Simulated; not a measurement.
# CHPSi+ (doublet): correlated methods under varied settings

Aim: run CHPSi+ (doublet) at one geometry under a spread of methods and options, and see what each costs and gives.

Method: the settings change from run to run; program: unnamed code, Gaussian basis.

19 further runs of the same task are left out: 8 that didn't finish, 11 set aside as unsound or not needed. Runs told in other sessions of the task aren't counted.

### 1 What is computed

The geometry is a PBE0/def2-TZVP stationary point (not a proven minimum) of the parent state, kept for this charge and spin.

4 atoms, charge 1, spin multiplicity 2.

Atoms are counted from 1 here; the program's logs count them from 0.

Bond lengths: P1–C2 1.639 Å, P1–H4 1.441 Å, C2–Si3 1.695 Å. Angles: C2–P1–H4 100.5°, P1–C2–Si3 170.7°.

### 2 MP2 on ROHF/STO-3G

The input, in.yaml:

```yaml
crystal:
  periodic: [false, false, false]
  atoms:
    - {symbol: P, position_ang: [0.000000, -0.091809, 1.559477]}
    - {symbol: C, position_ang: [0.000000, 0.095184, -0.068348]}
    - {symbol: Si, position_ang: [0.000000, 0.014412, -1.761754]}
    - {symbol: H, position_ang: [0.000000, 1.285451, 1.982014]}
basis:
  gaussian: {orbitals: STO-3G}
total_charge: 1
magnetization: {spin_polarized: false, initial_magnetization: 1}
correlation: {method: mp2, electrons: outside_noble_gas}
```

On the command line:

```bash
$ dft run in.yaml --threads 1 --pin off --events-out ev --progress --plain --max-ram 2393MiB
```

Standard output:

```text
Functional definition: HF
  name "HF"
  cite "Fock, Z. Phys. 61, 126 (1930) doi:10.1007/BF01340294"
  parent pbe
  exchange = exact_x
  correlation = 0
267 factors; integrals over basis functions are off by at most 2.7e-5 eV
mean field evaluation 1: about -17962.5647 eV, gradient 2.1e1 eV
mean field evaluation 2: about -17962.5942 eV, gradient 2.1e1 eV
mean field evaluation 4: about -17964.6354 eV, gradient 2.1e0 eV
mean field evaluation 8: about -17964.7691 eV, gradient 9.1e-2 eV
mean field evaluation 16: about -17960.5270 eV, gradient 1.3e1 eV
mean field evaluation 32: about -17962.7150 eV, gradient 8.7e-5 eV
mean field evaluation 64: about -17962.7150 eV, gradient 8.7e-5 eV
mean field -17964.76866968 eV, -660.1930716531 hartree, gradient 8.4e-6 eV, S^2 0.750000; 8 other end points of the search recorded, 0 dependent functions left out
mean field evaluation 96: about -17965.1053 eV, gradient 2.2e0 eV
mean field evaluation 128: about -17963.1511 eV, gradient 3.1e-1 eV
mean field evaluation 160: about -17965.2025 eV, gradient 6.3e-3 eV
mean field evaluation 192: about -17965.1971 eV, gradient 6.9e-1 eV
11 core orbitals not correlated: weight in the atoms' cores, before any rotation towards them, 1.000 or more for the frozen orbitals, at most 0.000 for the correlated occupied ones
reference -17964.76866968 eV, -660.1930716531 hartree; 7, 6 occupied and 6, 7 virtual orbitals, 267 factors
second order -3.66275030 eV of doubles, -0.03517469 eV of singles
Total energy: -17968.46659467 eV, -660.3289678899 hartree
```

It took 1.1 s on 1 thread of Arm Neoverse V1, shared host.

### 3 MRCISD+Q(relaxed)(3,4)/6-31G

in.yaml: that of step 2 with these lines changed.

```diff
@@ -8,5 +8,5 @@
 basis:
-  gaussian: {orbitals: STO-3G}
+  gaussian: {orbitals: 6-31G}
 total_charge: 1
 magnetization: {spin_polarized: false, initial_magnetization: 1}
-correlation: {method: mp2, electrons: outside_noble_gas}
+correlation: {method: fic_mrcisd_q_relaxed, electrons: outside_noble_gas, active_space: {window: {electrons: 3, orbitals: 4}, states: [{multiplicity: 2, weights: [0.5, 0.5, 1]}, {multiplicity: 4, weights: [1]}]}}
```

Same command.

Standard output:

```text
Functional definition: HF
  name "HF"
  cite "Fock, Z. Phys. 61, 126 (1930) doi:10.1007/BF01340294"
  parent pbe
  exchange = exact_x
  correlation = 0
773 factors; integrals over basis functions are off by at most 2.0e-7 eV
mean field evaluation 1: about -18162.1880 eV, gradient 3.7e1 eV
mean field evaluation 2: about -18162.1954 eV, gradient 3.7e1 eV
mean field evaluation 4: about -18166.4599 eV, gradient 2.8e0 eV
mean field evaluation 8: about -18166.7144 eV, gradient 2.0e-1 eV
mean field evaluation 16: about -18164.9372 eV, gradient 3.1e0 eV
mean field evaluation 32: about -18164.8833 eV, gradient 9.4e-1 eV
mean field evaluation 64: about -18164.7570 eV, gradient 5.3e-2 eV
mean field -18166.71527748 eV, -667.6144726055 hartree, gradient 4.3e-6 eV, S^2 0.750000; 6 other end points of the search recorded, 0 dependent functions left out
reference -18166.71527748 eV, -667.6144726055 hartree; 18, 17 occupied and 19, 20 virtual orbitals, 773 factors
state -18167.18973951 eV, -667.6319087636 hartree
state -18165.09145537 eV, -667.5547982435 hartree
state -18164.95507763 eV, -667.5497864542 hartree
contracted CI cycle   1: correlation 0.00000000 eV, 0.0000000000 hartree, residual 1.50e1 eV
contracted CI cycle   2: correlation -4.11960129 eV, -0.1513925551 hartree, residual 4.18e0 eV
contracted CI cycle   3: correlation -4.50246578 eV, -0.1654625654 hartree, residual 1.70e0 eV
contracted CI cycle   4: correlation -4.56862828 eV, -0.1678939927 hartree, residual 6.92e-1 eV
contracted CI cycle   5: correlation -4.58072939 eV, -0.1683387001 hartree, residual 2.63e-1 eV
contracted CI cycle   6: correlation -4.58267511 eV, -0.1684102040 hartree, residual 1.24e-1 eV
contracted CI cycle   7: correlation -4.58313103 eV, -0.1684269588 hartree, residual 5.54e-2 eV
contracted CI cycle   8: correlation -4.58321998 eV, -0.1684302275 hartree, residual 2.49e-2 eV
contracted CI cycle   9: correlation -4.58323837 eV, -0.1684309035 hartree, residual 9.74e-3 eV
contracted CI cycle  10: correlation -4.58324099 eV, -0.1684309999 hartree, residual 4.44e-3 eV
contracted CI cycle  11: correlation -4.58324155 eV, -0.1684310203 hartree, residual 1.92e-3 eV
contracted CI cycle  12: correlation -4.58324166 eV, -0.1684310243 hartree, residual 8.54e-4 eV
state -18167.18973951 eV, -667.6319087636 hartree; corrected -18172.34477252 eV, -667.8213527325 hartree
contracted CI cycle   1: correlation 0.00000000 eV, 0.0000000000 hartree, residual 1.48e1 eV
contracted CI cycle   2: correlation -4.20946708 eV, -0.1546950620 hartree, residual 4.05e0 eV
contracted CI cycle   3: correlation -4.64183535 eV, -0.1705843028 hartree, residual 1.73e0 eV
contracted CI cycle   4: correlation -4.72314164 eV, -0.1735722538 hartree, residual 8.73e-1 eV
contracted CI cycle   5: correlation -4.74815270 eV, -0.1744913933 hartree, residual 4.88e-1 eV
contracted CI cycle   6: correlation -4.75603565 eV, -0.1747810862 hartree, residual 3.25e-1 eV
contracted CI cycle   7: correlation -4.75908055 eV, -0.1748929846 hartree, residual 1.59e-1 eV
contracted CI cycle   8: correlation -4.76000287 eV, -0.1749268791 hartree, residual 9.53e-2 eV
contracted CI cycle   9: correlation -4.76033178 eV, -0.1749389662 hartree, residual 5.65e-2 eV
contracted CI cycle  10: correlation -4.76042322 eV, -0.1749423267 hartree, residual 2.62e-2 eV
contracted CI cycle  11: correlation -4.76045175 eV, -0.1749433751 hartree, residual 1.67e-2 eV
contracted CI cycle  12: correlation -4.76046539 eV, -0.1749438763 hartree, residual 1.31e-2 eV
contracted CI cycle  13: correlation -4.76047736 eV, -0.1749443162 hartree, residual 1.26e-2 eV
contracted CI cycle  14: correlation -4.76048670 eV, -0.1749446596 hartree, residual 1.19e-2 eV
contracted CI cycle  15: correlation -4.76049115 eV, -0.1749448231 hartree, residual 7.21e-3 eV
contracted CI cycle  16: correlation -4.76049284 eV, -0.1749448852 hartree, residual 4.31e-3 eV
contracted CI cycle  17: correlation -4.76049338 eV, -0.1749449051 hartree, residual 2.36e-3 eV
contracted CI cycle  18: correlation -4.76049355 eV, -0.1749449111 hartree, residual 1.17e-3 eV
state -18165.09145537 eV, -667.5547982435 hartree; corrected -18170.62899511 eV, -667.7582990758 hartree
contracted CI cycle   1: correlation 0.00000000 eV, 0.0000000000 hartree, residual 1.47e1 eV
contracted CI cycle   2: correlation -4.11743663 eV, -0.1513130051 hartree, residual 3.67e0 eV
contracted CI cycle   3: correlation -4.46056619 eV, -0.1639227839 hartree, residual 1.41e0 eV
contracted CI cycle   4: correlation -4.51170929 eV, -0.1658022582 hartree, residual 7.52e-1 eV
contracted CI cycle   5: correlation -4.53057666 eV, -0.1664956214 hartree, residual 4.34e-1 eV
contracted CI cycle   6: correlation -4.53775727 eV, -0.1667595040 hartree, residual 3.02e-1 eV
contracted CI cycle   7: correlation -4.54130760 eV, -0.1668899760 hartree, residual 2.09e-1 eV
contracted CI cycle   8: correlation -4.54386534 eV, -0.1669839713 hartree, residual 2.15e-1 eV
contracted CI cycle   9: correlation -4.54672982 eV, -0.1670892388 hartree, residual 2.45e-1 eV
contracted CI cycle  10: correlation -4.55488294 eV, -0.1673888605 hartree, residual 5.32e-1 eV
contracted CI cycle  11: correlation -4.51339952 eV, -0.1658643731 hartree, residual 9.97e-1 eV
contracted CI cycle  12: correlation -4.53128086 eV, -0.1665215000 hartree, residual 2.97e-1 eV
contracted CI cycle  13: correlation -4.53382551 eV, -0.1666150142 hartree, residual 1.42e-1 eV
contracted CI cycle  14: correlation -4.53453129 eV, -0.1666409514 hartree, residual 9.27e-2 eV
contracted CI cycle  15: correlation -4.53478613 eV, -0.1666503165 hartree, residual 4.31e-2 eV
contracted CI cycle  16: correlation -4.53487730 eV, -0.1666536669 hartree, residual 3.06e-2 eV
contracted CI cycle  17: correlation -4.53493285 eV, -0.1666557085 hartree, residual 3.10e-2 eV
contracted CI cycle  18: correlation -4.53501817 eV, -0.1666588440 hartree, residual 4.08e-2 eV
contracted CI cycle  19: correlation -4.53534380 eV, -0.1666708104 hartree, residual 1.19e-1 eV
contracted CI cycle  20: correlation -4.53369933 eV, -0.1666103772 hartree, residual 2.25e-1 eV
contracted CI cycle  21: correlation -4.53455704 eV, -0.1666418974 hartree, residual 5.53e-2 eV
contracted CI cycle  22: correlation -4.53465219 eV, -0.1666453944 hartree, residual 2.55e-2 eV
contracted CI cycle  23: correlation -4.53467338 eV, -0.1666461732 hartree, residual 1.62e-2 eV
contracted CI cycle  24: correlation -4.53468204 eV, -0.1666464911 hartree, residual 8.21e-3 eV
contracted CI cycle  25: correlation -4.53468457 eV, -0.1666465842 hartree, residual 5.12e-3 eV
contracted CI cycle  26: correlation -4.53468584 eV, -0.1666466307 hartree, residual 4.09e-3 eV
contracted CI cycle  27: correlation -4.53468715 eV, -0.1666466792 hartree, residual 4.60e-3 eV
contracted CI cycle  28: correlation -4.53468954 eV, -0.1666467667 hartree, residual 8.57e-3 eV
contracted CI cycle  29: correlation -4.53470464 eV, -0.1666473218 hartree, residual 2.83e-2 eV
contracted CI cycle  30: correlation -4.53467552 eV, -0.1666462516 hartree, residual 1.62e-2 eV
contracted CI cycle  31: correlation -4.53468064 eV, -0.1666464399 hartree, residual 5.44e-3 eV
contracted CI cycle  32: correlation -4.53468154 eV, -0.1666464727 hartree, residual 2.71e-3 eV
contracted CI cycle  33: correlation -4.53468177 eV, -0.1666464811 hartree, residual 1.47e-3 eV
contracted CI cycle  34: correlation -4.53468184 eV, -0.1666464839 hartree, residual 8.29e-4 eV
contracted CI cycle  35: correlation -4.53468187 eV, -0.1666464850 hartree, residual 5.46e-4 eV
state -18164.95507763 eV, -667.5497864542 hartree; corrected -18170.10082325 eV, -667.7388891179 hartree
state -18164.87045270 eV, -667.5466765451 hartree
contracted CI cycle   1: correlation -0.00000000 eV, -0.0000000000 hartree, residual 1.42e1 eV
contracted CI cycle   2: correlation -3.94859772 eV, -0.1451082899 hartree, residual 3.24e0 eV
contracted CI cycle   3: correlation -4.23664500 eV, -0.1556938319 hartree, residual 1.02e0 eV
contracted CI cycle   4: correlation -4.26847877 eV, -0.1568637016 hartree, residual 3.57e-1 eV
contracted CI cycle   5: correlation -4.27263118 eV, -0.1570162999 hartree, residual 1.60e-1 eV
contracted CI cycle   6: correlation -4.27360029 eV, -0.1570519139 hartree, residual 7.42e-2 eV
contracted CI cycle   7: correlation -4.27381051 eV, -0.1570596393 hartree, residual 3.83e-2 eV
contracted CI cycle   8: correlation -4.27387433 eV, -0.1570619848 hartree, residual 2.19e-2 eV
contracted CI cycle   9: correlation -4.27389709 eV, -0.1570628209 hartree, residual 1.27e-2 eV
contracted CI cycle  10: correlation -4.27390419 eV, -0.1570630820 hartree, residual 6.87e-3 eV
contracted CI cycle  11: correlation -4.27390596 eV, -0.1570631471 hartree, residual 3.09e-3 eV
contracted CI cycle  12: correlation -4.27390629 eV, -0.1570631592 hartree, residual 1.41e-3 eV
contracted CI cycle  13: correlation -4.27390636 eV, -0.1570631617 hartree, residual 6.77e-4 eV
state -18164.87045270 eV, -667.5466765451 hartree; corrected -18169.68155753 eV, -667.7234813867 hartree
state -18166.75447862 eV, -667.6159132209 hartree
state -18164.97828651 eV, -667.5506393648 hartree
state -18164.57377822 eV, -667.5357739593 hartree
contracted CI cycle   1: correlation -0.00000000 eV, -0.0000000000 hartree, residual 1.58e1 eV
contracted CI cycle   2: correlation -4.43168393 eV, -0.1628613803 hartree, residual 3.98e0 eV
contracted CI cycle   3: correlation -4.81877738 eV, -0.1770868024 hartree, residual 1.22e0 eV
contracted CI cycle   4: correlation -4.86213107 eV, -0.1786800212 hartree, residual 4.77e-1 eV
contracted CI cycle   5: correlation -4.86952866 eV, -0.1789518777 hartree, residual 2.43e-1 eV
contracted CI cycle   6: correlation -4.87163209 eV, -0.1790291771 hartree, residual 1.25e-1 eV
contracted CI cycle   7: correlation -4.87217312 eV, -0.1790490598 hartree, residual 5.88e-2 eV
contracted CI cycle   8: correlation -4.87228358 eV, -0.1790531192 hartree, residual 2.49e-2 eV
contracted CI cycle   9: correlation -4.87230184 eV, -0.1790537899 hartree, residual 1.07e-2 eV
contracted CI cycle  10: correlation -4.87230526 eV, -0.1790539158 hartree, residual 4.49e-3 eV
contracted CI cycle  11: correlation -4.87230593 eV, -0.1790539402 hartree, residual 1.89e-3 eV
contracted CI cycle  12: correlation -4.87230603 eV, -0.1790539441 hartree, residual 7.81e-4 eV
contracted CI cycle  13: correlation -4.87230605 eV, -0.1790539448 hartree, residual 3.11e-4 eV
state -18166.75447862 eV, -667.6159132209 hartree; corrected -18172.26863879 eV, -667.8185548694 hartree
contracted CI cycle   1: correlation 0.00000000 eV, 0.0000000000 hartree, residual 1.58e1 eV
contracted CI cycle   2: correlation -4.55804610 eV, -0.1675051047 hartree, residual 4.17e0 eV
contracted CI cycle   3: correlation -4.98942999 eV, -0.1833581701 hartree, residual 1.58e0 eV
contracted CI cycle   4: correlation -5.04919846 eV, -0.1855546209 hartree, residual 6.56e-1 eV
contracted CI cycle   5: correlation -5.06300506 eV, -0.1860620040 hartree, residual 2.91e-1 eV
contracted CI cycle   6: correlation -5.06581497 eV, -0.1861652663 hartree, residual 1.22e-1 eV
contracted CI cycle   7: correlation -5.06634079 eV, -0.1861845900 hartree, residual 7.29e-2 eV
contracted CI cycle   8: correlation -5.06650759 eV, -0.1861907197 hartree, residual 3.57e-2 eV
contracted CI cycle   9: correlation -5.06656448 eV, -0.1861928104 hartree, residual 2.20e-2 eV
contracted CI cycle  10: correlation -5.06658255 eV, -0.1861934743 hartree, residual 1.25e-2 eV
contracted CI cycle  11: correlation -5.06658836 eV, -0.1861936879 hartree, residual 6.17e-3 eV
contracted CI cycle  12: correlation -5.06658970 eV, -0.1861937371 hartree, residual 2.74e-3 eV
contracted CI cycle  13: correlation -5.06658996 eV, -0.1861937467 hartree, residual 1.25e-3 eV
state -18164.97828651 eV, -667.5506393648 hartree; corrected -18170.81892864 eV, -667.7652790040 hartree
contracted CI cycle   1: correlation 0.00000000 eV, 0.0000000000 hartree, residual 1.55e1 eV
contracted CI cycle   2: correlation -4.73841997 eV, -0.1741337221 hartree, residual 3.68e0 eV
contracted CI cycle   3: correlation -5.15603546 eV, -0.1894808082 hartree, residual 1.44e0 eV
contracted CI cycle   4: correlation -5.21909715 eV, -0.1917982826 hartree, residual 6.70e-1 eV
contracted CI cycle   5: correlation -5.23379665 eV, -0.1923384792 hartree, residual 3.97e-1 eV
contracted CI cycle   6: correlation -5.23834136 eV, -0.1925054943 hartree, residual 1.92e-1 eV
contracted CI cycle   7: correlation -5.23933650 eV, -0.1925420650 hartree, residual 7.81e-2 eV
contracted CI cycle   8: correlation -5.23955132 eV, -0.1925499595 hartree, residual 3.54e-2 eV
contracted CI cycle   9: correlation -5.23959949 eV, -0.1925517298 hartree, residual 2.18e-2 eV
contracted CI cycle  10: correlation -5.23961950 eV, -0.1925524651 hartree, residual 1.37e-2 eV
contracted CI cycle  11: correlation -5.23962978 eV, -0.1925528429 hartree, residual 1.02e-2 eV
contracted CI cycle  12: correlation -5.23963385 eV, -0.1925529924 hartree, residual 6.18e-3 eV
contracted CI cycle  13: correlation -5.23963547 eV, -0.1925530519 hartree, residual 3.63e-3 eV
contracted CI cycle  14: correlation -5.23963593 eV, -0.1925530689 hartree, residual 1.63e-3 eV
contracted CI cycle  15: correlation -5.23963601 eV, -0.1925530720 hartree, residual 7.13e-4 eV
contracted CI cycle  16: correlation -5.23963603 eV, -0.1925530726 hartree, residual 3.51e-4 eV
state -18164.57377822 eV, -667.5357739593 hartree; corrected -18170.80588147 eV, -667.7647995296 hartree
state -18164.40324356 eV, -667.5295069262 hartree
contracted CI cycle   1: correlation 0.00000000 eV, 0.0000000000 hartree, residual 1.56e1 eV
contracted CI cycle   2: correlation -4.74574117 eV, -0.1744027712 hartree, residual 3.49e0 eV
contracted CI cycle   3: correlation -5.10615685 eV, -0.1876478032 hartree, residual 1.18e0 eV
contracted CI cycle   4: correlation -5.14867689 eV, -0.1892103858 hartree, residual 4.84e-1 eV
contracted CI cycle   5: correlation -5.15715533 eV, -0.1895219626 hartree, residual 2.08e-1 eV
contracted CI cycle   6: correlation -5.15876344 eV, -0.1895810596 hartree, residual 8.60e-2 eV
contracted CI cycle   7: correlation -5.15901201 eV, -0.1895901945 hartree, residual 3.56e-2 eV
contracted CI cycle   8: correlation -5.15905198 eV, -0.1895916633 hartree, residual 1.31e-2 eV
contracted CI cycle   9: correlation -5.15905701 eV, -0.1895918481 hartree, residual 4.36e-3 eV
contracted CI cycle  10: correlation -5.15905758 eV, -0.1895918692 hartree, residual 1.57e-3 eV
contracted CI cycle  11: correlation -5.15905766 eV, -0.1895918720 hartree, residual 5.63e-4 eV
contracted CI cycle  12: correlation -5.15905767 eV, -0.1895918724 hartree, residual 2.17e-4 eV
state -18164.40324356 eV, -667.5295069262 hartree; corrected -18170.42498703 eV, -667.7508019168 hartree
state -18166.75447862 eV, -667.6159132209 hartree; corrected -18172.26863879 eV, -667.8185548694 hartree
state -18164.97828651 eV, -667.5506393648 hartree; corrected -18170.81892864 eV, -667.7652790040 hartree
state -18164.57377822 eV, -667.5357739593 hartree; corrected -18170.80588147 eV, -667.7647995296 hartree
state -18164.40324356 eV, -667.5295069262 hartree; corrected -18170.42498703 eV, -667.7508019168 hartree
WARN: the results are in doubt because another end's mean lies 0.374 eV lower, and its corrected mean 0.502 eV higher
Total energy: -18170.92488407 eV, -667.7691727944 hartree
In doubt: another end's mean lies 0.374 eV lower, and its corrected mean 0.502 eV higher
```

Run time: 9 s. Hardware: 1 thread of Arm Neoverse V1, shared host.

From the report: 24 determinants; active occupations (of the averaged states) 1.47, 0.80, 0.66, 0.06. Mind the lines of doubt at the end of the log.

### 4 BCCD on ROHF/def2-SVP

The input, in.yaml:

```yaml
crystal:
  periodic: [false, false, false]
  atoms:
    - {symbol: P, position_ang: [0.000000, -0.091809, 1.559477]}
    - {symbol: C, position_ang: [0.000000, 0.095184, -0.068348]}
    - {symbol: Si, position_ang: [0.000000, 0.014412, -1.761754]}
    - {symbol: H, position_ang: [0.000000, 1.285451, 1.982014]}
basis:
  gaussian: {orbitals: def2-SVP}
total_charge: 1
magnetization: {spin_polarized: false, initial_magnetization: 1}
correlation: {method: bccd, electrons: outside_noble_gas}
scf: {lower_state_search: light}
output: {forces: true}
```

The command is unchanged.

Standard output, shortened:

```text
Functional definition: HF
  name "HF"
  cite "Fock, Z. Phys. 61, 126 (1930) doi:10.1007/BF01340294"
  parent pbe
[...]
522 factors; integrals over basis functions are off by at most 1.2e-3 eV
[...]
mean field -18163.67793487 eV, -667.5028523235 hartree, gradient 2.5e-6 eV, S^2 0.750000; 10 other end points of the search recorded, 0 dependent functions left out
[...]
determinant -18163.67793487 eV, -667.5028523235 hartree, with singles and doubles -18172.28465526 eV, -667.8191434640 hartree
determinant -18162.03681664 eV, -667.4425423409 hartree, with singles and doubles -18170.31311826 eV, -667.7466908155 hartree
determinant -18161.56960401 eV, -667.4253725934 hartree, with singles and doubles -18170.49244638 eV, -667.7532810022 hartree
determinant -18161.40913288 eV, -667.4194753883 hartree, with singles and doubles -18170.41172805 eV, -667.7503146584 hartree
11 core orbitals not correlated: weight in the atoms' cores, before any rotation towards them, 1.000 or more for the frozen orbitals, at most 0.000 for the correlated occupied ones
reference -18163.67793487 eV, -667.5028523235 hartree; 7, 6 occupied and 37, 38 virtual orbitals, 522 factors
second order -7.36649449 eV of doubles, -0.05435564 eV of singles
cycle   1  -8.57311805 eV  change    3.4e-2 eV  update   1.9e-2
[...]
cycle  17  -8.57466344 eV  change    1.9e-7 eV  update   5.8e-7
[...]
Total energy: -18172.25259831 eV, -667.8179653928 hartree
Atom 0 at     0.000000    -0.091809     1.559477 Å, force     0.000000    -0.006517     0.330231 eV/Å
Atom 1 at     0.000000     0.095184    -0.068348 Å, force     0.000000     0.233277     2.552799 eV/Å
Atom 2 at     0.000000     0.014412    -1.761754 Å, force    -0.000000    -0.118326    -2.722783 eV/Å
Atom 3 at     0.000000     1.285451     1.982014 Å, force     0.000000    -0.108434    -0.160247 eV/Å
Dipole moment:    -0.000000     0.132468    -0.210230 e Å
```

Run time: 16 s. Hardware: 1 thread of Arm Neoverse V1, shared host.

From the report: correlation -8.5747 eV; largest double amplitude 0.09.

(Continued in part 2 of 2.)
